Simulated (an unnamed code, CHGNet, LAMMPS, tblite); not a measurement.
## Lattice constant a of zinc-blende ZnSe: levels of theory against measurement

Reference value: 5.668 Å (measured, room temperature, not corrected to a static lattice; as tabulated in Albrecht et al. (1997), arXiv:cond-mat/9706128).

```csv
level (code),value (Å)
"ionic model grunwald2012 (rigid ions, LAMMPS)",5.854
GFN2-xTB (tblite),5.890
CHGNet 0.3.0 (CHGNet),[?]
LDA (unnamed code),[?]
PBE (unnamed code),5.733
PBEsol (unnamed code),5.633
rVV10 (unnamed code),5.750
r²SCAN+rVV10 (unnamed code),[?]
HSE06 (unnamed code),5.701
```

Q: Complete the blanks.

A: 
- CHGNet 0.3.0 (CHGNet), value (Å): 5.743
- LDA (unnamed code), value (Å): 5.567
- r²SCAN+rVV10 (unnamed code), value (Å): 5.640

Differences against the reference: ionic model grunwald2012 +3.28 %, GFN2-xTB +3.92 %, CHGNet 0.3.0 +1.32 %, LDA -1.78 %, PBE +1.15 %, PBEsol -0.62 %, rVV10 +1.45 %, r²SCAN+rVV10 -0.49 %, HSE06 +0.58 %.

Leaving aside ionic model grunwald2012, which can be fitted to such values or carry a doubt: The reference is not for a static lattice or low temperature, so close values are not ranked against it. Off by more than 1.25 % (a bound picked here): GFN2-xTB (+3.92 %), CHGNet 0.3.0 (+1.32 %), LDA (-1.78 %), rVV10 (+1.45 %).

The measured value isn't corrected to a static lattice, so vibrations enter the comparison. A static lattice is as a rule a little smaller than the measured one.  GFN2-xTB: the method was fitted mainly to molecules. GFN2-xTB: the run uses a supercell at the zone centre in place of a k mesh. Cutoffs and k meshes differ between the levels. The unnamed code's density-functional and Hartree–Fock values are scalar-relativistic unless marked +SOC, with PAW data made under PBE.

Empirical potentials (ionic model grunwald2012) are fitted to chosen data, which need not cover the solid at hand: agreement can be built in, and what lay outside the fit can be far off. Machine-learned potentials (CHGNet 0.3.0) are trained on DFT data, which may include these solids.

Differences are worked out from the printed values.
